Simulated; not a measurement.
# C₃H₆O: from a rough start to a minimum

Aim: relax C₃H₆O from a cheap starting geometry, check the end point by its vibrations and derive ideal-gas thermochemistry.

Method: RKS PBE0-D4/def2-TZVP; program: unnamed code, Gaussian basis.

Plan: relaxation at PBE0-D4/def2-TZVP; harmonic vibrations at the same level.

1 further run of the same task is left out (set aside as unsound or not needed).

## 1. The system as given

SMILES `CC1CO1`, 10 atoms, charge 0, spin multiplicity 1.

Atoms are counted from 1 here; the program's logs count them from 0.

Bond lengths: C1–C2 1.507 Å, C1–H5 1.087 Å, C1–H6 1.088 Å, C1–H7 1.088 Å, C2–C3 1.464 Å, C2–O4 1.398 Å, C2–H8 1.089 Å, C3–O4 1.398 Å, C3–H9 1.084 Å, C3–H10 1.085 Å. Angles: C2–C1–H5 110.1°, C2–C1–H6 109.8°, C2–C1–H7 110.1°, H5–C1–H6 109.3°, H5–C1–H7 108.6°, H6–C1–H7 108.9°, C1–C2–C3 121.4°, C1–C2–O4 118.3°, C1–C2–H8 115.0°, C3–C2–O4 58.4°, C3–C2–H8 117.5°, O4–C2–H8 114.2°, C2–C3–O4 58.4°, C2–C3–H9 119.3°, C2–C3–H10 120.0°, O4–C3–H9 115.6°, O4–C3–H10 115.7°, H9–C3–H10 115.3° and more.

As a file:

```xyz
10
C3H6O
C     0.2087    0.4022   -1.1705
C     0.4428   -0.2714    0.1574
C    -0.5423   -0.1901    1.2373
O    -0.3614   -1.3629    0.4976
H    -0.8511    0.3946   -1.4124
H     0.5603    1.4310   -1.1285
H     0.7480   -0.1217   -1.9563
H     1.4892   -0.3823    0.4383
H    -1.4764    0.3327    1.0658
H    -0.2179   -0.2321    2.2714
```

The start is a GFN2-xTB geometry.

## 2. Geometry optimisation, PBE0-D4/def2-TZVP

Input file in.yaml:

```yaml
crystal:
  periodic: [false, false, false]
  atoms:
    - {symbol: C, position_ang: [0.208720, 0.402240, -1.170460]}
    - {symbol: C, position_ang: [0.442830, -0.271430, 0.157380]}
    - {symbol: C, position_ang: [-0.542270, -0.190130, 1.237260]}
    - {symbol: O, position_ang: [-0.361410, -1.362920, 0.497600]}
    - {symbol: H, position_ang: [-0.851060, 0.394620, -1.412420]}
    - {symbol: H, position_ang: [0.560270, 1.431030, -1.128540]}
    - {symbol: H, position_ang: [0.748010, -0.121660, -1.956250]}
    - {symbol: H, position_ang: [1.489240, -0.382320, 0.438270]}
    - {symbol: H, position_ang: [-1.476420, 0.332670, 1.065770]}
    - {symbol: H, position_ang: [-0.217920, -0.232100, 2.271390]}
basis:
  gaussian: {orbitals: def2-TZVP}
hamiltonian: {xc: pbe0, dispersion: d4}
relax: {f_tol: 0.005, max_steps: 150}
```

Further steps of the session: Harmonic vibrations.

Before running them: what should the planned runs give, taken together? Wanted: point group; shift from the start; total energy; dispersion term; dipole moment; lowest, highest wavenumber; zero-point energy.

**Answer**, as computed:

| quantity | value |
| --- | --- |
| point group | C1 |
| steps | 6 |
| shift from the start (rms) | 0.056 Å |
| total energy | -5250.8391 eV |
| dispersion term | -117 meV |
| dipole moment | 1.90 D |
| lowest, highest wavenumber | 211, 3187 cm⁻¹ |
| zero-point energy | 53.8 kcal/mol |
| entropy at 298.15 K | 279.1 J/(mol K) |

In words: The atoms moved 0.06 Å (rms) from the start; the bond that changed most is C2–O4, from 1.398 to 1.420 Å. All wavenumbers are real, so the end point is a minimum. The stiffest mode, 3187 cm⁻¹, is a C–H stretch. Harmonic hybrid wavenumbers usually lie a few per cent above measured fundamentals. The largest Mulliken charge, -0.36 e, sits on C1.

**Sources of the measured values.**

Propylene oxide is a strained C–C–O ring with a methyl group on one carbon, which makes the molecule a chiral asymmetric top with a hindered threefold rotor.

The overall shape is fixed by the rotational constants, given here in Watson's A-reduction. For the main isotopologue in its first excited torsional state, v₂₄ = 1, millimetre and submillimetre spectra of the vapour at room temperature give A = 18014.52121 ± 0.00033, B = 6670.114709 ± 0.000091 and C = 5944.996211 ± 0.000098 MHz with the ERHAM program [2]. An XIAM fit shifts B up and C down by about 0.7 MHz each [2], far more than the fit errors.

With the ring CH₂ group deuterated (CH₃CHCD₂O), millimetre-wave spectra of the racemic gas give ground-state values of A = 15916.94408 ± 0.00033, B = 6246.89029 ± 0.00057 and C = 5545.60017 ± 0.00058 MHz from an XIAM fit [1]. Both sets include vibrational averaging, which typically lowers such constants by up to about 1 % from those of the equilibrium structure.

The methyl group turns against a barrier V₃ derived from torsional splittings. For the main isotopologue, earlier work quoted in the papers gives 895 ± 5 cm⁻¹ [1] and, for the ground state, 892.71 ± 0.58 cm⁻¹ [1, 2]. The first excited torsional state gives 894.508 ± 0.026 cm⁻¹ in an XIAM fit with the reduced rotational constant F₀ fixed [2], and 898.661 ± 0.089 cm⁻¹ in a quoted analysis [1]. The deuterated species gives 882.8 ± 1.7 cm⁻¹ with that constant fitted, which directly affects V₃ [1]. Since the Born–Oppenheimer potential is the same for both isotopologues, the lower value must reflect the effective model or vibrational averaging, not a different electronic barrier.

The polar ring gives dipole components of 0.95, 1.67 and 0.56 D along the principal axes a, b and c, quoted from earlier work [2].

Sources

[1] "The Millimeter-Wave Spectrum of Doubly Deuterated Propylene Oxide CH$_3$CHCD$_2$O" (2021, arXiv:2104.08151)
[2] "Deciphering the Rotational Spectrum of the First Excited Torsional State of Propylene Oxide" (2021, arXiv:2105.10248)

NIST CCCBDB Release 22 (SRD 101), experimental dipoles reports, for the gas of C3H6O: dipole moment 2.01 D.

Wall-clock times with 10 atoms in the input: PBE0-D4/def2-TZVPP single point, 4.4 s; PBE0-D4/def2-TZVP relaxation, 32 s; PBE0-D4/def2-TZVP vibrational analysis, 3.2 min. They ran on 2 threads (processor not recorded). This isn't a like-for-like benchmark. The program was a development build.
